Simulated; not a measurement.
# CH5 (doublet): one geometry, many settings at distance H1–H2 along a hydrogen transfer = 0.878 Å

What do other methods and options give for CH5 (doublet) at this geometry, and how long do they take?

Computed with an electronic-structure code, Gaussian basis. Level: the settings change from run to run.

8 further runs of the same task are left out: 1 for a mislabelled method, 5 that didn't finish, 2 set aside as unsound or not needed.

## Step 1: The system

The geometry derives from fragments relaxed apart (PBE0/def2-TZVP) and kept rigid, so it is no stationary point. A hydrogen atom is moved between rigid fragments.

6 atoms, charge 0, spin multiplicity 2.

Atoms are counted from 1 here; the program's logs count them from 0.

Bond lengths: H2–C3 1.189 Å, C3–H4 1.080 Å, C3–H5 1.080 Å, C3–H6 1.080 Å. Angles: H2–C3–H4 90.0°, H2–C3–H5 90.0°, H2–C3–H6 90.0°, H4–C3–H5 120.0°, H4–C3–H6 120.0°, H5–C3–H6 120.0°.

## Step 2: MRCISD+Q(5,7)/6-31G

File in.yaml:

```yaml
crystal:
  periodic: [false, false, false]
  atoms:
    - {symbol: H, position_ang: [-1.874520, 0.000000, 0.000000]}
    - {symbol: H, position_ang: [-0.996520, 0.000000, 0.000000]}
    - {symbol: C, position_ang: [0.192480, 0.000000, 0.000000]}
    - {symbol: H, position_ang: [0.192480, -1.080023, 0.000000]}
    - {symbol: H, position_ang: [0.192480, 0.540011, 0.935327]}
    - {symbol: H, position_ang: [0.192480, 0.540012, -0.935327]}
basis:
  gaussian: {orbitals: 6-31G}
magnetization: {spin_polarized: false, initial_magnetization: 1}
correlation: {method: fic_mrcisd_q, electrons: outside_noble_gas, active_space: {window: {electrons: 5, orbitals: 7}}}
```

Started as:

```console
> dft run in.yaml --threads 1 --pin off --events-out ev --progress --plain --max-ram 2393MiB
```

Standard output:

```text
Functional definition: HF
  name "HF"
  cite "Fock, Z. Phys. 61, 126 (1930) doi:10.1007/BF01340294"
  parent pbe
  exchange = exact_x
  correlation = 0
287 factors; integrals over basis functions are off by at most 5.9e-4 eV
mean field evaluation 1: about -1104.1231 eV, gradient 1.4e1 eV
mean field evaluation 2: about -1104.1202 eV, gradient 1.4e1 eV
mean field evaluation 4: about -1104.7306 eV, gradient 1.8e0 eV
mean field evaluation 8: about -1104.7441 eV, gradient 3.9e-3 eV
mean field -1104.74412480 eV, -40.5985977639 hartree, gradient 2.7e-6 eV, S^2 0.750000; 0 other end points of the search recorded, 0 dependent functions left out
reference -1104.74412480 eV, -40.5985977639 hartree; 6, 5 occupied and 13, 14 virtual orbitals, 287 factors
state -1106.26200239 eV, -40.6543787365 hartree
contracted CI cycle   1: correlation 0.00000000 eV, 0.0000000000 hartree, residual 1.18e1 eV
contracted CI cycle   2: correlation -2.03835556 eV, -0.0749081851 hartree, residual 2.38e0 eV
contracted CI cycle   3: correlation -2.13324175 eV, -0.0783951882 hartree, residual 6.22e-1 eV
contracted CI cycle   4: correlation -2.13970671 eV, -0.0786327714 hartree, residual 1.85e-1 eV
contracted CI cycle   5: correlation -2.14022881 eV, -0.0786519581 hartree, residual 5.51e-2 eV
contracted CI cycle   6: correlation -2.14027828 eV, -0.0786537760 hartree, residual 1.68e-2 eV
contracted CI cycle   7: correlation -2.14028295 eV, -0.0786539475 hartree, residual 4.98e-3 eV
contracted CI cycle   8: correlation -2.14028333 eV, -0.0786539618 hartree, residual 1.54e-3 eV
contracted CI cycle   9: correlation -2.14028337 eV, -0.0786539632 hartree, residual 4.75e-4 eV
state -1106.26200239 eV, -40.6543787365 hartree; corrected -1108.48287004 eV, -40.7359941171 hartree
Total energy: -1108.48287004 eV, -40.7359941171 hartree
```

Run time: 3.2 s. Hardware: 1 thread of Arm Neoverse V1, shared host.

From the report: 735 determinants; active occupations 1.98, 1.97, 1.00, 0.03, 0.02, 0.00, 0.00.

## Step 3: CCSDT(Q)/B on UHF/6-31G

Edit in.yaml of step 2 so:

```diff
@@ -11,3 +11,5 @@
   gaussian: {orbitals: 6-31G}
-magnetization: {spin_polarized: false, initial_magnetization: 1}
-correlation: {method: fic_mrcisd_q, electrons: outside_noble_gas, active_space: {window: {electrons: 5, orbitals: 7}}}
+magnetization: {spin_polarized: true, initial_magnetization: 1}
+hamiltonian: {pseudopotentials: {relativity: none}}
+correlation: {method: ccsdt_q_b, electrons: all}
+accuracy: high
```

Launched as before.

Standard output, cut to the lines that bear on the results:

```text
Functional definition: HF
  name "HF"
  cite "Fock, Z. Phys. 61, 126 (1930) doi:10.1007/BF01340294"
  parent pbe
[...]
467 factors; integrals over basis functions are off by at most 2.1e-9 eV
[...]
mean field -1105.01329956 eV, -40.6084897540 hartree, gradient 1.5e-8 eV, S^2 0.783671; 1 other end points of the search recorded, 0 dependent functions left out
reference -1105.01329956 eV, -40.6084897540 hartree; 6, 5 occupied and 13, 14 virtual orbitals, 467 factors
second order -2.80580077 eV of doubles, -0.00000000 eV of singles
cycle   1  -3.21393637 eV  change   -4.1e-1 eV  update   5.2e-2
[...]
cycle  20  -3.50640731 eV  change   4.7e-10 eV  update  7.0e-10
perturbative correction -0.00304303 eV, -0.0001118293 hartree
Total energy: -1108.52274990 eV, -40.7374596751 hartree
```

Wall time 4.2 s (1 thread of Arm Neoverse V1, shared host).

From the report: ⟨S²⟩ of the determinant 0.784 (pure doublet: 0.75); correlation -3.5095 eV; T1 0.011; largest double amplitude 0.07.

## Step 4: CCSD on ROHF/6-31G

Edit in.yaml of step 3 so:

```diff
@@ -11,5 +11,6 @@
   gaussian: {orbitals: 6-31G}
-magnetization: {spin_polarized: true, initial_magnetization: 1}
-hamiltonian: {pseudopotentials: {relativity: none}}
-correlation: {method: ccsdt_q_b, electrons: all}
+magnetization: {spin_polarized: false, initial_magnetization: 1}
+hamiltonian: {pseudopotentials: {relativity: scalar}}
+correlation: {method: ccsd, electrons: outside_noble_gas}
 accuracy: high
+scf: {lower_state_search: off}
```

Same command.

Standard output, cut to the lines that bear on the results:

```text
Functional definition: HF
  name "HF"
  cite "Fock, Z. Phys. 61, 126 (1930) doi:10.1007/BF01340294"
  parent pbe
[...]
467 factors; integrals over basis functions are off by at most 4.3e-9 eV
[...]
mean field -1105.12983800 eV, -40.6127724628 hartree, gradient 1.1e-8 eV, S^2 0.750000; 0 other end points of the search recorded, 0 dependent functions left out
1 core orbitals not correlated: weight in the atoms' cores, before any rotation towards them, 1.000 or more for the frozen orbitals, at most 0.000 for the correlated occupied ones
reference -1105.12983800 eV, -40.6127724628 hartree; 5, 4 occupied and 13, 14 virtual orbitals, 467 factors
second order -2.94037949 eV of doubles, -0.13593414 eV of singles
cycle   1  -3.47481111 eV  change   -3.9e-1 eV  update   4.7e-2
[...]
cycle  19  -3.67855118 eV  change  -5.7e-10 eV  update  4.1e-10
Total energy: -1108.80838918 eV, -40.7479567251 hartree
Relativity: scalar
Checks for a lower state left out: stability, starts, cluster_reference, orbital_swaps, neighbouring_geometries, increment
```

It took 0.33 s on 1 thread of Arm Neoverse V1, shared host.

From the report: correlation -3.6786 eV; T1 0.019; largest double amplitude 0.07.

## Step 5: HF/6-31G

Edit in.yaml of step 4 so:

```diff
@@ -11,6 +11,5 @@
   gaussian: {orbitals: 6-31G}
-magnetization: {spin_polarized: false, initial_magnetization: 1}
-hamiltonian: {pseudopotentials: {relativity: scalar}}
-correlation: {method: ccsd, electrons: outside_noble_gas}
+magnetization: {spin_polarized: true, initial_magnetization: 1}
+hamiltonian: {xc: hf}
 accuracy: high
-scf: {lower_state_search: off}
+output: {orbitals: {seedname: orbitals}}
```

The command is unchanged.

Standard output:

```text
Functional definition: HF
  name "HF"
  cite "Fock, Z. Phys. 61, 126 (1930) doi:10.1007/BF01340294"
  parent pbe
  exchange = exact_x
  correlation = 0
467 factors; integrals over basis functions are off by at most 2.1e-9 eV
mean field evaluation 1: about -1104.1198 eV, gradient 1.1e1 eV
mean field evaluation 2: about -1104.1169 eV, gradient 1.1e1 eV
mean field evaluation 4: about -1104.9820 eV, gradient 1.6e0 eV
mean field evaluation 8: about -1105.0133 eV, gradient 5.0e-3 eV
mean field -1105.01329956 eV, -40.6084897540 hartree, gradient 1.5e-8 eV, S^2 0.783671; 0 other end points of the search recorded, 0 dependent functions left out
reference -1105.01329956 eV, -40.6084897540 hartree; 6, 5 occupied and 13, 14 virtual orbitals, 467 factors
Total energy: -1105.01329956 eV, -40.6084897540 hartree
```

It took 0.12 s on 1 thread of Arm Neoverse V1, shared host.

From the report: ⟨S²⟩ of the determinant 0.784 (pure doublet: 0.75).

## Step 6: BCCD(T) on UHF/cc-pVDZ

Edit in.yaml of step 5 so:

```diff
@@ -10,6 +10,5 @@
 basis:
-  gaussian: {orbitals: 6-31G}
+  gaussian: {orbitals: cc-pVDZ}
 magnetization: {spin_polarized: true, initial_magnetization: 1}
-hamiltonian: {xc: hf}
-accuracy: high
-output: {orbitals: {seedname: orbitals}}
+correlation: {method: bccd_t, electrons: all, diis_vectors: 2}
+scf: {lower_state_search: full}
```

The command is unchanged.

Standard output, cut to the lines that bear on the results:

```text
Functional definition: HF
  name "HF"
  cite "Fock, Z. Phys. 61, 126 (1930) doi:10.1007/BF01340294"
  parent pbe
[...]
343 factors; integrals over basis functions are off by at most 1.5e-3 eV
[...]
mean field -1105.62901125 eV, -40.6311167411 hartree, gradient 2.0e-6 eV, S^2 0.781423; 7 other end points of the search recorded, 0 dependent functions left out
reference -1105.62901125 eV, -40.6311167411 hartree; 6, 5 occupied and 33, 34 virtual orbitals, 343 factors
second order -4.75594604 eV of doubles, -0.00000000 eV of singles
cycle   1  -5.30389325 eV  change   -5.5e-1 eV  update   5.1e-2
[...]
cycle  12  -5.51160344 eV  change   -3.5e-6 eV  update   7.3e-6
perturbative correction -0.12926831 eV, -0.0047505227 hartree
Total energy: -1111.26988299 eV, -40.8384149542 hartree
```

Wall time 1.2 s (1 thread of Arm Neoverse V1, shared host).

From the report: ⟨S²⟩ of the determinant 0.781 (pure doublet: 0.75); correlation -5.6409 eV; largest double amplitude 0.05.

## Step 7: CCSDT/6-31G

Edit in.yaml of step 6 so:

```diff
@@ -10,5 +10,6 @@
 basis:
-  gaussian: {orbitals: cc-pVDZ}
+  gaussian: {orbitals: 6-31G}
 magnetization: {spin_polarized: true, initial_magnetization: 1}
-correlation: {method: bccd_t, electrons: all, diis_vectors: 2}
-scf: {lower_state_search: full}
+hamiltonian: {xc: {name: PBE}, pseudopotentials: {relativity: none}}
+correlation: {method: ccsdt, electrons: outside_noble_gas}
+scf: {lower_state_search: off}
```

The command is unchanged.

Standard output, cut to the lines that bear on the results:

```text
Functional definition: PBE
  name "PBE"
  cite "Perdew, Burke & Ernzerhof, Phys. Rev. Lett. 77, 3865 (1996) doi:10.1103/PhysRevLett.77.3865"
  parent pbe
[...]
443 factors; integrals over basis functions are off by at most 7.8e-8 eV
[...]
mean field -1112.77288755 eV, -40.8936493529 hartree, gradient 2.6e-6 eV, S^2 0.754258; 0 other end points of the search recorded, 0 dependent functions left out
1 core orbitals not correlated: weight in the atoms' cores, before any rotation towards them, 1.000 or more for the frozen orbitals, at most 0.000 for the correlated occupied ones
reference -1104.81788857 eV, -40.6013085323 hartree; 5, 4 occupied and 13, 14 virtual orbitals, 443 factors
second order -2.91999931 eV of doubles, -0.12257972 eV of singles
cycle   1  -3.38822785 eV  change   -3.5e-1 eV  update   5.0e-2
[...]
cycle  13  -3.64769133 eV  change    3.2e-7 eV  update   3.3e-7
Total energy: -1108.46557989 eV, -40.7353587161 hartree
Checks for a lower state left out: stability, starts, cluster_reference, orbital_swaps, neighbouring_geometries, increment
```

It took 1.3 s on 1 thread of Arm Neoverse V1, shared host.

From the report: ⟨S²⟩ of the determinant 0.754 (pure doublet: 0.75); correlation -3.6477 eV; T1 0.012; largest double amplitude 0.07. The orbitals are Kohn-Sham ones, so correlation energy and T1 don't compare with those on Hartree-Fock orbitals.

## Step 8: BCCD(T) on UHF/cc-pVDZ

Edit in.yaml of step 7 so:

```diff
@@ -10,6 +10,5 @@
 basis:
-  gaussian: {orbitals: 6-31G}
+  gaussian: {orbitals: cc-pVDZ}
 magnetization: {spin_polarized: true, initial_magnetization: 1}
-hamiltonian: {xc: {name: PBE}, pseudopotentials: {relativity: none}}
-correlation: {method: ccsdt, electrons: outside_noble_gas}
-scf: {lower_state_search: off}
+correlation: {method: bccd_t, electrons: outside_noble_gas}
+output: {forces: true}
```

Launched as before.

Standard output, cut to the lines that bear on the results:

```text
Functional definition: HF
  name "HF"
  cite "Fock, Z. Phys. 61, 126 (1930) doi:10.1007/BF01340294"
  parent pbe
[...]
343 factors; integrals over basis functions are off by at most 1.5e-3 eV
[...]
mean field -1105.62901125 eV, -40.6311167411 hartree, gradient 2.0e-6 eV, S^2 0.781423; 0 other end points of the search recorded, 0 dependent functions left out
1 core orbitals not correlated: weight in the atoms' cores, before any rotation towards them, 1.000 or more for the frozen orbitals, at most 0.000 for the correlated occupied ones
reference -1105.62901125 eV, -40.6311167411 hartree; 5, 4 occupied and 33, 34 virtual orbitals, 343 factors
second order -4.67726233 eV of doubles, -0.00000000 eV of singles
cycle   1  -5.22956350 eV  change   -5.5e-1 eV  update   5.1e-2
[...]
cycle  11  -5.43796778 eV  change    8.7e-7 eV  update   1.7e-6
perturbative correction -0.12805282 eV, -0.0047058542 hartree
[...]
Total energy: -1111.19503185 eV, -40.8356642253 hartree
Atom 0 at    -1.874520     0.000000     0.000000 Å, force    -2.049150     0.000000     0.000000 eV/Å
Atom 1 at    -0.996520     0.000000     0.000000 Å, force    -1.114807    -0.000000     0.000000 eV/Å
Atom 2 at     0.192480     0.000000     0.000000 Å, force     0.196891    -0.000010     0.000000 eV/Å
Atom 3 at     0.192480    -1.080023     0.000000 Å, force     0.989022    -0.588057    -0.000000 eV/Å
Atom 4 at     0.192480     0.540011     0.935327 Å, force     0.989022     0.294033     0.509283 eV/Å
Atom 5 at     0.192480     0.540012    -0.935327 Å, force     0.989022     0.294033    -0.509283 eV/Å
Dipole moment:     0.098692     0.000000    -0.000000 e Å
```

Run time: 2.1 s. Hardware: 1 thread of Arm Neoverse V1, shared host.

From the report: ⟨S²⟩ of the determinant 0.781 (pure doublet: 0.75); correlation -5.5660 eV; largest double amplitude 0.05.

## Step 9: The runs in one table

Where basis and cores are those of an earlier FCI/6-31G run (-1108.4905 eV), and the state is the same kind, the miss against it is given.

```csv
level,correlated,functions,energy (eV),from FCI (meV),time
"MRCISD+Q(5,7)/6-31G",outside noble gas,19,-1108.4829,7.6,3.2 s
CCSDT(Q)/B on UHF/6-31G,all,19,-1108.5227,,4.2 s
CCSD on ROHF/6-31G (relativity set),outside noble gas,19,-1108.8084,,0.33 s
HF/6-31G,,19,-1105.0133,3477.2,0.12 s
BCCD(T) on UHF/cc-pVDZ,all,39,-1111.2699,,1.2 s
CCSDT/6-31G (on PBE orbitals),outside noble gas,19,-1108.4656,,1.3 s
BCCD(T) on UHF/cc-pVDZ,outside noble gas,39,-1111.1950,,2.1 s
```

## Step 10: Summary of results

```
quantity                           value
    runs                               7
quickest                HF/6-31G, 0.12 s
 slowest  CCSDT(Q)/B on UHF/6-31G, 4.2 s
```

**Reading.** Total energies in different bases, with other cores or another treatment of relativity can't be set against each other. CCSDT(Q)/B on UHF/6-31G took 35 times as long as HF/6-31G; the jobs differ in more than the method. Hartree-Fock, CASSCF and CASCI lack dynamic correlation by design.
